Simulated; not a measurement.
CdO:
```
CdO
1.0
    0.00000     2.34539     2.34539
    2.34539     0.00000     2.34539
    2.34539     2.34539     0.00000
Cd O
1 1
Direct
  0.00000   0.00000   0.00000
  0.50000   0.50000   0.50000
```

Relaxed with PBEsol.

Q: Decompose the optical modes at the zone centre into irreducible representations, and say which are infrared and Raman allowed.

A: Point group m-3m: Γ_opt = T1u. Infrared: T1u. Raman: none.

Q: Assign frequencies (DFPT, plane-wave PAW PBEsol).

A: T1u 254 cm⁻¹.

Space group Fm-3m (rock salt). Symmetry was held in the PBEsol relaxation. The measured gap is 0.84 eV (lower of two indirect gaps; 0 K or low temperature; 100 K; as given in E. Menéndez-Proupin, G. Gutiérrez, E. Palmero et al., Physical Review B (2004), arXiv:cond-mat/0405700), which this level misses. As this level gives no gap, phonon frequencies hold no LO–TO term and depend on the k-mesh and smearing (Fermi–Dirac, 0.1 eV here).

Potentials: the earlier of the program's two PAW sets. The files were generated under PBE; for other functionals the program regenerates the frozen cores, and for LDA and PBEsol the local potential too.
